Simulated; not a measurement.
GaSb:
```
GaSb
1.0
    0.00000     3.05599     3.05599
    3.05599     0.00000     3.05599
    3.05599     3.05599     0.00000
Ga Sb
1 1
Cartesian
  0.00000   0.00000   0.00000
  1.52799   1.52799   1.52799
```

Relaxed with PBEsol. Special points in fractions of this cell's reciprocal vectors: Γ (0.000, 0.000, 0.000); X (0.500, 0.000, 0.500); U (0.625, 0.250, 0.625); K (0.375, 0.375, 0.750); L (0.500, 0.500, 0.500); W (0.500, 0.250, 0.750).

Question: List the band energies nearest the Fermi level at these points for DFT-PBEsol with PAW potentials.

Answer: In eV from the Fermi level; about four levels below and three above (degenerate sets whole), none deeper than 8.9 eV; points with the same levels are listed once.

```csv
k,below,above
Γ,-0.02 -0.02 -0.02 -0.02,2.75 2.75 2.75
X,-6.85 -2.61 -2.61,0.82 1.14 8.69 8.69
U,-6.67 -3.67 -2.23,1.32 3.81 6.56
L,-6.42 -1.18 -1.18,0.33 3.71 3.71
W,-6.71 -3.41 -3.19,3.65 4.23 4.36
```

Space group F-43m (zinc blende). The PBEsol relaxation kept the symmetry of its start; phonons on a q-mesh show no instability. The measured gap is 0.84 eV (E0, Γ; static lattice; as given in arXiv:2302.06325), which this level misses. The Fermi level of a semimetal is unsure by some 0.05 eV on such meshes. Spin–orbit coupling is left out wherever it is not named.

Potentials: the earlier of the program's two PAW sets. The files were generated under PBE; for other functionals the program regenerates the frozen cores, and for LDA and PBEsol the local potential too.
